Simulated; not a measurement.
System: GaS (P6₃/mmc, No. 194). Method: r²SCAN (plane waves, PAW).

Numerical settings: plane-wave cutoff 560 eV, 12×12×4 k mesh (along the axes of the cell as run), Fermi–Dirac smearing 0.01 eV, scalar-relativistic PAW data made under PBE.

Computed at the level's own relaxed cell.

Q: What does this level give for the band gap, smallest direct gap on the k points sampled, lattice parameter a and c axis length?

A: 
- band gap = 2.12 eV (indirect)
- smallest direct gap on the k points sampled = 2.36 eV
- lattice parameter a = 3.595 Å
- c axis length = 16.122 Å

Measured, for comparison: band gap 2.5 eV (temperature not stated, not corrected to a static lattice, compiled measured gap; kind and temperature not stated; as tabulated in Kothakonda et al. (2022), arXiv:2208.02841).

Note: the cell comes from a level without a dispersion term, which matters for the spacing of layers, chains or molecules; the cell has widely spaced layers and the level no dispersion term, so their spacing and the moduli can rest on weak binding.

Spin–orbit coupling is not included.

Static lattice: no zero-point or thermal effects.

Cost on a shared machine: roughly 3 core-minutes.

The program is a code for electronic structure.
